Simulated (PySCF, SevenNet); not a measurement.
For rock-salt NaCl, the machine-learned potential SevenNet-l3i5 (trained on PBE and PBE+U data) gives:

| Item | Value |
|---|---|
| lattice parameter a | 5.691 Å |
| bulk modulus B0 | 24.7 GPa |

**Question.** What does CCSD (GTH pseudopotentials, Gaussian basis; PySCF) give for the same quantities?

**Answer.** 
- lattice constant a: 5.626 ± 0.023 Å (drops by 1.1 %)
- bulk modulus: 25.6 ± 1.8 GPa (grows by 3.6 %, which is within the numerical uncertainty of the CCSD value, so the two levels aren't told apart here)

For comparison: lattice constant a 5.569 Å (measured, static lattice: zero-point anharmonic expansion removed; as tabulated in Mejia-Rodriguez and Trickey (2018), arXiv:1807.09216); bulk modulus 27.6 GPa (measured, 0 K value with the zero-point phonon effect removed; as tabulated in Mejia-Rodriguez and Trickey (2018), arXiv:1807.09216).

The CCSD run doesn't fully correlate the Na 2s and 2p shells, and its ± leaves out frozen-core and pseudopotential errors, so its distance from the measured values isn't that of CCSD alone.

Changes are worked out from the printed values.

Unless a cell is named, each level is at its own relaxed cell (SevenNet-l3i5 23.04, CCSD 22.26 Å³/atom).
